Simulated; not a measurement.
# SiO (SMILES O=[Si]): RPA@PBE0/def2-TZVPPD

What is the vertical ionisation energy of SiO at RPA@PBE0/def2-TZVPPD? 

Program for the calculation: unnamed code.

32 further runs of the same task are left out: 32 set aside as unsound or not needed.

**Experimental background.**

The adiabatic ionisation energy of gaseous SiO is estimated as $11.59 \pm 0.01$ eV from 1+1 REMPI of a laser-ablated plume in a Paul trap, allowing for a lowering of the threshold by the trap field of at most about 17 meV [1]. An earlier photoelectron value, quoted in the same work, is $11.61 \pm 0.01$ eV [1]. The two agree within their uncertainties, though the photoelectron value is reported to disagree with an earlier fit to a Rydberg series [1].

The $A\,^1\Pi \leftarrow X\,^1\Sigma^+$ absorption of SiO in solid neon is a vibrational progression that starts at about 235 nm at 6 K [2] and extends to shorter wavelengths. A very weak progression from laser-vaporised $\mathrm{Mg_2SiO_4}$, also in neon, originates at 234 nm at 6.3 K [3]. In the gas, REMPI places the (5,0) band at 213.977 nm and the (6,0) band at 210.47 nm [1]. These are origins and single vibronic bands, not vertical excitation energies.

The Si–O stretching fundamental in solid neon lies at 1228 $\mathrm{cm^{-1}}$ at 6.3 K [3]; a second study, at 6.5 K, finds 1228.5 $\mathrm{cm^{-1}}$ in one experiment and 1228.0 $\mathrm{cm^{-1}}$ in the others [4]. Anharmonicity puts the harmonic wavenumber of the free molecule roughly 12 $\mathrm{cm^{-1}}$ above its fundamental.

Sources

[1] "IP determination and 1+1 REMPI spectrum of SiO at 210-220 nm with implications for SiO$^{+}$ ion trap loading" (2017, arXiv:1710.08905)
[2] "Formation of silicon oxide grains at low temperature" (2013, arXiv:1312.5517)
[3] "Cold condensation of dust in the ISM" (2015, arXiv:1502.00388)
[4] "Separate silicate and carbonaceous solids formed from mixed atomic and molecular species diffusing in neon ice" (2020, arXiv:2002.10728)

The runs below aren't set against these values.

### 1 The system as given

SiO has 2 atoms, charge 0, and is taken as a singlet. SMILES: `O=[Si]`. Geometry: relaxed at PBE0-D4/def2-TZVP.

Bond lengths: O1–Si2 1.509 Å.

### 2 The energy at RPA@PBE0/def2-TZVPPD

The input, run.yaml:

```yaml
crystal:
  periodic: [false, false, false]
  atoms:
    - {symbol: O, position_ang: [-0.640700, 0.231500, -0.324000]}
    - {symbol: Si, position_ang: [0.640700, -0.231500, 0.324000]}
basis:
  gaussian:
    orbitals: def2-TZVPPD.json
total_charge: 0
accuracy: high
hamiltonian:
  xc: {name: PBE0}
correlation:
  method: rpa
  frozen_orbitals: {O: 1, Si: 5}
```

The basis set def2-TZVPPD is read from a file made from the Basis Set Exchange's data (not shown).

Command:

```bash
$ dft run run.yaml --threads 1 --pin off --max-ram 3480MiB --events-out events.jsonl --progress --plain --runs-dir runs
```

The program printed:

```text
Warning: RAYON_NUM_THREADS=1 ignored (pool sized by the plan → 1); use --threads N
Functional definition: PBE0
  name "PBE0"
  parameter a = 0.25
  parameter kappa = 0.804
  parameter beta = 0.06672455060314922
  exchange = (1 - a)*pbe_x(kappa = kappa, mu = beta*pi^2/3) + a*exact_x
  correlation = pbe_c(beta = beta)
1168 factors; integrals over basis functions are off by at most 3.9e-9 eV
mean field evaluation 1: about -9911.4632 eV, gradient 6.8e1 eV
mean field evaluation 2: about -9911.4619 eV, gradient 6.8e1 eV
mean field evaluation 4: about -9919.6831 eV, gradient 1.2e1 eV
mean field evaluation 8: about -9920.1704 eV, gradient 6.3e-1 eV
mean field evaluation 16: about -9920.1711 eV, gradient 7.4e-5 eV
mean field evaluation 32: about -9902.3753 eV, gradient 1.6e1 eV
mean field -9920.17108606 eV, -364.5595632791 hartree, gradient 3.1e-8 eV, S^2 0.000000; 0 other end points of the search recorded, 0 dependent functions left out
6 core orbitals not correlated: weight in the atoms' cores, before any rotation towards them, 1.000 or more for the frozen orbitals, at most 0.000 for the correlated occupied ones
reference -9900.28186813 eV, -363.8286480017 hartree; 5, 5 occupied and 77, 77 virtual orbitals, 1168 factors
Total energy: -9913.15135353 eV, -364.3015928668 hartree
```

Wall time 3.9 s (1 thread of Arm Neoverse V2, shared host); peak memory 0.2 GiB.

### 3 The doublet cation at the same level

The input, in.yaml:

```yaml
basis:
  gaussian: {orbitals: def2-TZVPPD.json}
crystal:
  periodic: [false, false, false]
  atoms:
    - {symbol: O, position_ang: [-0.640700, 0.231500, -0.324000]}
    - {symbol: Si, position_ang: [0.640700, -0.231500, 0.324000]}
total_charge: 1
magnetization: {spin_polarized: true, initial_magnetization: 1}
hamiltonian: {xc: pbe0}
correlation: {method: rpa, frozen_orbitals: {O: 1, Si: 5}}
accuracy: high
```

The basis set def2-TZVPPD is read from a file made from the Basis Set Exchange's data (not shown).

Command:

```bash
$ dft run in.yaml --threads 1 --pin off --max-ram 3480MiB --events-out events.jsonl --progress --plain --runs-dir runs
```

The program printed:

```text
Warning: RAYON_NUM_THREADS=1 ignored (pool sized by the plan → 1); use --threads N
Functional definition: PBE0
  name "PBE0"
  parameter a = 0.25
  parameter kappa = 0.804
  parameter beta = 0.06672455060314922
  exchange = (1 - a)*pbe_x(kappa = kappa, mu = beta*pi^2/3) + a*exact_x
  correlation = pbe_c(beta = beta)
1168 factors; integrals over basis functions are off by at most 3.9e-9 eV
mean field evaluation 1: about -9880.3515 eV, gradient 8.7e1 eV
mean field evaluation 2: about -9880.4553 eV, gradient 8.7e1 eV
mean field evaluation 4: about -9899.6012 eV, gradient 4.0e1 eV
mean field evaluation 8: about -9908.6922 eV, gradient 1.7e0 eV
mean field evaluation 16: about -9908.7539 eV, gradient 8.9e-3 eV
mean field evaluation 32: about -9908.7519 eV, gradient 8.7e-2 eV
mean field evaluation 64: about -9852.5199 eV, gradient 3.2e1 eV
mean field -9908.75394344 eV, -364.1399910268 hartree, gradient 7.8e-8 eV, S^2 0.761710; 4 other end points of the search recorded, 0 dependent functions left out
6 core orbitals not correlated: weight in the atoms' cores, before any rotation towards them, 1.000 or more for the frozen orbitals, at most 0.000 for the correlated occupied ones
reference -9889.55625550 eV, -363.4344890076 hartree; 5, 4 occupied and 77, 78 virtual orbitals, 1168 factors
Total energy: -9901.59274128 eV, -363.8768217014 hartree
```

It took 10 s on 1 thread of Arm Neoverse V2, shared host; peak memory 0.26 GiB.

### 4 Outcome

Level: RPA@PBE0/def2-TZVPPD, 6 core orbitals frozen.

| quantity | value |
| --- | --- |
| singlet SiO: total energy | -364.30159 Eh |
| singlet SiO: RPA correlation energy (valence) | -472.9 mEh |
| doublet cation: total energy | -363.87682 Eh |
| doublet cation: RPA correlation energy (valence) | -442.3 mEh |
| doublet cation: ⟨S²⟩ of the reference determinant | 0.762 |
| vertical ionisation energy (to the doublet cation) | 11.559 eV |

Removing an electron at fixed nuclei costs 11.56 eV (267 kcal/mol).
